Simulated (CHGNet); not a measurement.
# 1T (CdI2-type) ZrS2

These are the machine-learned potential CHGNet-r²SCAN (trained on r²SCAN data) values and carry that method's errors.

Cell (relaxed at this level):

```
ZrS2
1.0
    3.71484     0.00000     0.00000
   -1.85742     3.21715     0.00000
    0.00000     0.00000     6.28521
Zr S
1 2
Direct
  0.00000   0.00000   0.00000
  0.33333   0.66667   0.22703
  0.66667   0.33333   0.77297
```

- equilibrium lattice constant a: 3.715 Å
- lattice parameter c: 6.285 Å

Measured, for comparison: lattice constant a 3.662 Å (temperature not stated, not corrected to a static lattice; as tabulated in Björkman (2014), arXiv:1406.2436); lattice parameter c 5.805 Å (temperature not stated, zero-point anharmonic expansion removed (computed with revB86b-DF2); no thermal correction; as tabulated in Björkman (2014), arXiv:1406.2436). Computed (rounded) less measured: lattice constant a +1.4 %, lattice parameter c +8.3 %.

A machine-learned potential is trained on density-functional data: it inherits that level's misses and adds fitting errors of its own.

Note: this model's volume lies 11 % above that of the starting cell (a measured, published or database cell).
